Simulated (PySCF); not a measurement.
PySCF input (BP86/def2-TZVPD):

```python
from pyscf import gto, scf, dft

mol = gto.M(
    atom='''
    H    -0.00000000   -0.00000000   -1.53619030
    C    -0.00000000   -0.00000000   -0.47198407
    C     0.00000000    0.00000000    0.72801579
    ''',
    basis='def2-tzvpd',
    charge=0,
    spin=1,
    symmetry='C2v',
    verbose=4,
)

mf = dft.UKS(mol, xc='bp86').density_fit(auxbasis='def2-universal-jkfit')
mf.grids.level = 3
mf.conv_tol = 1e-9
mf.max_cycle = 100
mf.max_memory = 1500
mf.kernel()
if not mf.converged:
    mf = mf.newton()
    mf.kernel(mf.make_rdm1())
mf.analyze()
```

Output:

```
PySCF version 2.14.0

[INPUT] verbose = 4
[INPUT] num. atoms = 3
[INPUT] num. electrons = 13
[INPUT] charge = 0
[INPUT] spin (= nelec alpha-beta = 2S) = 1
[INPUT] symmetry C2v subgroup None
[INPUT] Mole.unit = angstrom
[INPUT] Symbol           X                Y                Z      unit          X                Y                Z       unit  Magmom
[INPUT]  1 H      0.000000000000   0.000000000000  -1.536190300000 AA    0.000000000000   0.000000000000  -2.902978942213 Bohr   0.0
[INPUT]  2 C      0.000000000000   0.000000000000  -0.471984070000 AA    0.000000000000   0.000000000000  -0.891920627458 Bohr   0.0
[INPUT]  3 C      0.000000000000   0.000000000000   0.728015790000 AA    0.000000000000   0.000000000000   1.375750457459 Bohr   0.0

nuclear repulsion = 20.2611073723029
point group symmetry = Coov, use subgroup C2v
symmetry origin: [0.00000000e+00 0.00000000e+00 2.90727101e-09]
symmetry axis x: [1. 0. 0.]
symmetry axis y: [0. 1. 0.]
symmetry axis z: [0. 0. 1.]
num. orbitals of irrep A1 = 39
num. orbitals of irrep A2 = 8
num. orbitals of irrep B1 = 18
num. orbitals of irrep B2 = 18
number of shells = 31
number of NR pGTOs = 115
number of NR cGTOs = 83
basis = def2-tzvpd
ecp = {}

******** <class 'pyscf.df.df_jk.DFSymAdaptedUKS'> ********
method = DFSymAdaptedUKS
initial guess = minao
damping factor = 0
level_shift factor = 0
DIIS = <class 'pyscf.scf.diis.CDIIS'>
diis_start_cycle = 1
diis_space = 8
diis_damp = 0
SCF conv_tol = 1e-09
SCF conv_tol_grad = None
SCF max_cycles = 100
direct_scf = False
number electrons alpha = 7  beta = 6
XC library pyscf.dft.libxc version 7.1.2
    S. Lehtola, C. Steigemann, M. J. T. Oliveira, and M. A. L. Marques,  SoftwareX 7, 1–5 (2018)
XC functionals = bp86
    A. D. Becke,  Phys. Rev. A 38, 3098 (1988)
    J. P. Perdew,  Phys. Rev. B 33, 8822 (1986)
    J. P. Perdew,  Phys. Rev. B 34, 7406–7406 (1986)
radial grids:
    Treutler-Ahlrichs [JCP 102, 346 (1995); DOI:10.1063/1.469408] (M4) radial grids

becke partition: Becke, JCP 88, 2547 (1988); DOI:10.1063/1.454033
pruning grids: <function nwchem_prune>
grids dens level: 3
symmetrized grids: C2v
atomic radii adjust function: <function treutler_atomic_radii_adjust>
small_rho_cutoff = 0
Freeze 0 electrons in irreps []
[...]
beta  HOMO (B2) = -0.273945077459883  LUMO (A1) = -0.229667655447493
  HOMO = -0.27394507746  LUMO = -0.229667655447  gap/eV = 1.20485
Extra cycle  E= -76.6324804974175  delta_E= 9.04e-12  |g|= 5.31e-06  |ddm|= 5.15e-06
converged SCF energy = -76.6324804974175  <S^2> = 0.76948591  2S+1 = 2.0193919
**** SCF Summaries ****
Total Energy =                         -76.632480497417546
Nuclear Repulsion Energy =              20.261107372302927
One-electron Energy =                 -142.159526516882210
Two-electron Energy =                   45.265938647161740
Two-electron Coulomb Energy =           56.354989288422857
DFT Exchange-Correlation Energy =      -11.089050641261119
HOMO-LUMO gap [eV] =                     1.204850022349595
Wave-function symmetry = A1
alpha occupancy for each irrep:     A1   A2   B1   B2
                                     5    0    1    1
beta  occupancy for each irrep:     A1   A2   B1   B2
                                     4    0    1    1
**** MO energy ****
alpha MO #1 (A1 #1), energy= -9.96781701326962 occ= 1
alpha MO #2 (A1 #2), energy= -9.92376716096613 occ= 1
alpha MO #3 (A1 #3), energy= -0.707184989476385 occ= 1
alpha MO #4 (A1 #4), energy= -0.507927029642154 occ= 1
alpha MO #5 (A1 #5), energy= -0.357721293117773 occ= 1
alpha MO #6 (B1 #1), energy= -0.286890343127174 occ= 1
alpha MO #7 (B2 #1), energy= -0.286890340103872 occ= 1
alpha MO #8 (B2 #2), energy= -0.0249912920671341 occ= 0
alpha MO #9 (B1 #2), energy= -0.0249912296976535 occ= 0
alpha MO #10 (A1 #6), energy= 0.0173895843465642 occ= 0
alpha MO #11 (A1 #7), energy= 0.0351078880513175 occ= 0
alpha MO #12 (A1 #8), energy= 0.0842677533427008 occ= 0
alpha MO #13 (B2 #3), energy= 0.146578331426807 occ= 0
alpha MO #14 (B1 #3), energy= 0.146578346240943 occ= 0
alpha MO #15 (A2 #1), energy= 0.176308372892479 occ= 0
alpha MO #16 (A1 #9), energy= 0.176308423843552 occ= 0
alpha MO #17 (A1 #10), energy= 0.181497880453945 occ= 0
alpha MO #18 (B2 #4), energy= 0.191837787237914 occ= 0
alpha MO #19 (B1 #4), energy= 0.191837800025665 occ= 0
alpha MO #20 (A1 #11), energy= 0.226104475856956 occ= 0
alpha MO #21 (A1 #12), energy= 0.240589027768646 occ= 0
alpha MO #22 (B2 #5), energy= 0.287969937388065 occ= 0
alpha MO #23 (B1 #5), energy= 0.287969950659004 occ= 0
alpha MO #24 (A2 #2), energy= 0.289144497590349 occ= 0
alpha MO #25 (A1 #13), energy= 0.289144933724337 occ= 0
alpha MO #26 (A1 #14), energy= 0.332006107171416 occ= 0
alpha MO #27 (B2 #6), energy= 0.405639303462722 occ= 0
alpha MO #28 (B1 #6), energy= 0.405639330608524 occ= 0
alpha MO #29 (A1 #15), energy= 0.431192857623206 occ= 0
alpha MO #30 (A1 #16), energy= 0.506431167542139 occ= 0
alpha MO #31 (B1 #7), energy= 0.553861503176642 occ= 0
alpha MO #32 (B2 #7), energy= 0.553861527355502 occ= 0
alpha MO #33 (A1 #17), energy= 0.581321036480034 occ= 0
alpha MO #34 (A1 #18), energy= 0.69327996600731 occ= 0
alpha MO #35 (A2 #3), energy= 0.718117218581875 occ= 0
alpha MO #36 (A1 #19), energy= 0.718117229427538 occ= 0
alpha MO #37 (B2 #8), energy= 0.820707980308804 occ= 0
alpha MO #38 (B1 #8), energy= 0.82070806345582 occ= 0
alpha MO #39 (A1 #20), energy= 0.834372802963347 occ= 0
alpha MO #40 (A2 #4), energy= 0.971597223374608 occ= 0
alpha MO #41 (A1 #21), energy= 0.971597340312073 occ= 0
alpha MO #42 (B1 #9), energy= 1.10187550816131 occ= 0
alpha MO #43 (B2 #9), energy= 1.10187553455246 occ= 0
alpha MO #44 (A1 #22), energy= 1.12430661651803 occ= 0
alpha MO #45 (A1 #23), energy= 1.30542358921888 occ= 0
alpha MO #46 (B2 #10), energy= 1.36523516925277 occ= 0
alpha MO #47 (B1 #10), energy= 1.36523519013651 occ= 0
alpha MO #48 (A1 #24), energy= 1.63458810353566 occ= 0
alpha MO #49 (A1 #25), energy= 1.68421428639507 occ= 0
alpha MO #50 (B2 #11), energy= 1.70930370653314 occ= 0
alpha MO #51 (B1 #11), energy= 1.70930375099056 occ= 0
alpha MO #52 (A1 #26), energy= 1.86065323385997 occ= 0
alpha MO #53 (A1 #27), energy= 2.02921542738037 occ= 0
alpha MO #54 (B2 #12), energy= 2.10430432279299 occ= 0
alpha MO #55 (B1 #12), energy= 2.10430438145125 occ= 0
alpha MO #56 (A1 #28), energy= 2.41083552366186 occ= 0
alpha MO #57 (A2 #5), energy= 2.41083553197137 occ= 0
alpha MO #58 (B1 #13), energy= 2.42610604650564 occ= 0
alpha MO #59 (B2 #13), energy= 2.42610604650586 occ= 0
alpha MO #60 (A1 #29), energy= 2.61979069652817 occ= 0
alpha MO #61 (B2 #14), energy= 2.63179478467413 occ= 0
alpha MO #62 (B1 #14), energy= 2.63179484081263 occ= 0
alpha MO #63 (B1 #15), energy= 2.83703773108822 occ= 0
alpha MO #64 (B2 #15), energy= 2.83703773108833 occ= 0
alpha MO #65 (A1 #30), energy= 2.85190917018911 occ= 0
alpha MO #66 (B2 #16), energy= 2.94220122228121 occ= 0
alpha MO #67 (B1 #16), energy= 2.94220122952253 occ= 0
alpha MO #68 (A2 #6), energy= 2.96840512105647 occ= 0
alpha MO #69 (A1 #31), energy= 2.96840527067081 occ= 0
alpha MO #70 (A1 #32), energy= 3.06542438922063 occ= 0
alpha MO #71 (A2 #7), energy= 3.06542453792665 occ= 0
alpha MO #72 (A1 #33), energy= 3.19650377432593 occ= 0
alpha MO #73 (A1 #34), energy= 3.48991597376818 occ= 0
alpha MO #74 (A2 #8), energy= 3.48991608434132 occ= 0
alpha MO #75 (B2 #17), energy= 3.63424300525904 occ= 0
alpha MO #76 (B1 #17), energy= 3.63424305225201 occ= 0
alpha MO #77 (A1 #35), energy= 4.02164506288219 occ= 0
alpha MO #78 (B2 #18), energy= 4.56167346159773 occ= 0
alpha MO #79 (B1 #18), energy= 4.56167351639918 occ= 0
alpha MO #80 (A1 #36), energy= 4.58124293286052 occ= 0
alpha MO #81 (A1 #37), energy= 5.16643788544384 occ= 0
alpha MO #82 (A1 #38), energy= 21.7514366268644 occ= 0
alpha MO #83 (A1 #39), energy= 22.3931040207055 occ= 0
beta  MO #1 (A1 #1), energy= -9.94952239067833 occ= 1
beta  MO #2 (A1 #2), energy= -9.92349963646005 occ= 1
beta  MO #3 (A1 #3), energy= -0.693189738016581 occ= 1
beta  MO #4 (A1 #4), energy= -0.500539527586064 occ= 1
beta  MO #5 (B1 #1), energy= -0.273945088007045 occ= 1
beta  MO #6 (B2 #1), energy= -0.273945077459883 occ= 1
beta  MO #7 (A1 #5), energy= -0.229667655447493 occ= 0
beta  MO #8 (B2 #2), energy= -0.00278301833913658 occ= 0
beta  MO #9 (B1 #2), energy= -0.00278292206384673 occ= 0
beta  MO #10 (A1 #6), energy= 0.0193729223720257 occ= 0
beta  MO #11 (A1 #7), energy= 0.0414184659372093 occ= 0
beta  MO #12 (A1 #8), energy= 0.0930165283257693 occ= 0
beta  MO #13 (B1 #3), energy= 0.150959008192055 occ= 0
beta  MO #14 (B2 #3), energy= 0.150959027842352 occ= 0
beta  MO #15 (A2 #1), energy= 0.176454301705484 occ= 0
beta  MO #16 (A1 #9), energy= 0.176454404098122 occ= 0
beta  MO #17 (A1 #10), energy= 0.192832466783468 occ= 0
beta  MO #18 (B2 #4), energy= 0.200294556486703 occ= 0
beta  MO #19 (B1 #4), energy= 0.200294606626909 occ= 0
[...]
```

It need not be the lowest isomer of its formula.
